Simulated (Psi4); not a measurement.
**HF-D4/aug-pcseg-0 run of P2 (diphosphorus)**

Wanted: a structure relaxation of P2 (diphosphorus). 

The results are computed with Psi4 1.11.

4 further runs of the same task are left out: 1 that didn't finish, 3 set aside as unsound or not needed.

**Measured values to compare with.**

From Huber and Herzberg, Constants of Diatomic Molecules, for the gas: bond length 1.8934 Å.

How close the calculation comes is told below.

## (1) The molecule

P2 has 2 atoms, charge 0, and is taken as a singlet. As SMILES, `P#P`. The bond length is the measured one. The run starts from this shape.

Bond lengths: P1–P2 1.893 Å.

## (2) A geometry optimisation at HF-D4/aug-pcseg-0

File job.inp:

```
memory 1600 mb

molecule system {
  0 1
  P      0.00000000     0.00000000     0.00000000
  P      0.00000000     0.00000000     3.57800744
  units au
  no_reorient
  no_com
}

set basis aug-pcseg-0
set reference rhf
set scf_type pk
set geom_maxiter 40
set g_convergence qchem

energy_value, wavefunction = opt("hf-d4", return_wfn=True)
print_variables()
```

Run with:

```sh
$ psi4 job.inp job.out -n 1
```

job.out:

```text
[...]
  Running in c2v symmetry.
[...]
  Nuclear repulsion =   62.884162141373302
[...]
  Multiplicity = 1
[...]
  Nalpha       = 15
  Nbeta        = 15
[...]
    Number of basis functions: 34
[...]
   @RHF iter   1:  -680.56281458216915   -4.61903e-01   4.09921e-03 ADIIS/DIIS
[...]
   @RHF iter   6:  -680.57078873240152   -3.41061e-13   1.38549e-09 DIIS
[...]
    Orbital Energies [Eh]
    ---------------------
    Doubly Occupied:
       1A1   -79.955612     2A1   -79.955509     3A1    -7.454172
       4A1    -7.453650     5A1    -5.462722     6A1    -5.461271
       1B1    -5.458386     1B2    -5.458386     2B1    -5.458232
       2B2    -5.458232     7A1    -0.939215     8A1    -0.618733
       9A1    -0.408271     3B1    -0.386303     3B2    -0.386303
[...]
  @RHF Final Energy:  -680.57078873240152
   => Energetics <=
    Nuclear Repulsion Energy =             60.8383519031199853
    One-Electron Energy =               -1062.1759655524601840
    Two-Electron Energy =                 320.7729856553837635
    Total Energy =                       -680.5707887324015246
[...]
 Multipole Moments:
 ------------------------------------------------------------------------------------
     Multipole            Electronic (a.u.)      Nuclear  (a.u.)        Total (a.u.)
 ------------------------------------------------------------------------------------
 L = 1.  Multiply by 2.5417464519 to convert [e a0] to [Debye]
 Dipole X            :          0.0000000            0.0000000            0.0000000
 Dipole Y            :          0.0000000            0.0000000            0.0000000
 Dipole Z            :        -53.6701116           53.6701116            0.0000000
 Magnitude           :                                                    0.0000000
[...]
  -Total Gradient:
     Atom            X                  Y                   Z
    ------   -----------------  -----------------  -----------------
       1        0.000000000000     0.000000000000     0.000173974872
       2        0.000000000000     0.000000000000    -0.000173974865
[...]
    Final optimized geometry and variables:
    Molecular point group: c2v
    Full point group: C_inf_v
    Geometry (in Bohr), charge = 0, multiplicity = 1:
    P            0.000000000000     0.000000000000    -0.060158798063
    P            0.000000000000     0.000000000000     3.638166238063
  Variable Map:
  ----------------------------------------------------------------------------
  "CURRENT ENERGY"                                =>    -680.570788732402
  "CURRENT REFERENCE ENERGY"                      =>    -680.570788732402
  "DD SOLVATION ENERGY"                           =>       0.000000000000
  "DISPERSION CORRECTION ENERGY"                  =>      -0.006160738445
  "HF KINETIC ENERGY"                             =>     681.529370310405
  "HF POTENTIAL ENERGY"                           =>   -1362.100159042806
[...]
```

The script printed:

```text
Optimizer: Optimization complete!
```

Wall time 6.9 s (1 thread of Intel Xeon Platinum 8175M at 2.50GHz (Skylake/Cascade Lake), shared host); peak memory 0.21 GiB.

Steps, from the record of the run:

| step | energy from the first frame kept (eV) | largest force (eV/Å) |
| --- | --- | --- |
| 0 | 0.0000 | 2.2792 |
| 1 | -0.0646 | 0.5724 |
| 2 | -0.0695 | 0.0705 |
| 3 | -0.0696 | 0.0089 |

After the run. Bond lengths: P1–P2 1.957 Å.

## (3) Results

At HF-D4/aug-pcseg-0:

```
               quantity          value
total energy at the end  -680.57079 Eh
          dipole moment         0.00 D
            HOMO energy      -10.51 eV
            LUMO energy       -0.34 eV
          HOMO–LUMO gap       10.17 eV
            bond length        1.957 Å
      dispersion energy  -16.18 kJ/mol
```

**Reading.** At the final geometry: Bond lengths: P1–P2 1.957 Å. The optimisation took 4 steps and changed the energy by -0.070 eV. Experiment gives 1.893 Å for the bond length (Huber and Herzberg, Constants of Diatomic Molecules), so the computed value is 0.064 Å (3 %) too high.
